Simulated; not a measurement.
**Computed properties of WS2**

WS2:
```
WS2
1.0
    3.18192     0.00000     0.00000
   -1.59096     2.75563     0.00000
    0.00000     0.00000    13.06972
W S
2 4
Direct
  0.33333   0.66667   0.25000
  0.66667   0.33333   0.75000
  0.33333   0.66667   0.63066
  0.66667   0.33333   0.36934
  0.66667   0.33333   0.13066
  0.33333   0.66667   0.86934
```

Space group P6_3/mmc (No. 194); conventional cell a = b = 3.1819 Å, c = 13.0697 Å, α = β = 90.00°, γ = 120.00°.

Method: r²SCAN (plane waves, PAW). The cell and atoms are relaxed at this level. Other levels are named where they apply.

**Cell and energy**

- Volume per atom: 19.10 Å³
- Density: 7.19 g/cm³
- Formation energy from the elements (no fitted shifts): -0.91 eV/atom

**Electronic structure**

* **Band gap**: 1.37 eV (indirect)
* **Valence-band maximum**: at Γ
* **Conduction-band minimum**: on the K–Γ line, 48 % of the way from K (6 equivalent valleys)
* **Smallest direct gap on the standard path**: 1.88 eV

Measured values beside these (the calculation is for a static lattice, so differences also hold thermal and zero-point effects unless the basis says static lattice):

| quantity | measured | r²SCAN | basis and source |
|---|---|---|---|
| gap (eV) | 1.35 | 1.37 (no spin–orbit coupling) | bulk 2H; room temperature; as given in Carlos M. O. Bastos, Rafael Besse, Juarez L. F. Da Silva et al., Physical Review Materials (2019), arXiv:1903.08112 |
| a (Å) | 3.153 | 3.182 | room temperature; 300 K; as given in arXiv:1605.07067 |
| c (Å) | 12.323 | 13.070 | room temperature; 300 K; as given in arXiv:1605.07067 |
| ΔH_f (eV/atom) | -0.90 | -0.91 | room temperature; 298 K; as given in Amanda Wang, Ryan Kingsbury, Matthew McDermott et al., Scientific Reports (2021), doi:10.1038/s41598-021-94550-5 |

Symmetry was held in the r²SCAN relaxation. No spin polarisation was allowed. A crystal of weakly bound layers computed without a dispersion correction: the cell and the soft elastic constants depend strongly on that. The references are the lowest solids computed at this level, not always the standard phases. Scalar-relativistic: spin–orbit coupling is off unless named, which matters more the heavier the elements.

Potentials: the earlier of the program's two PAW sets. The files were generated under PBE; for other functionals the program regenerates the frozen cores, and for LDA and PBEsol the local potential too.
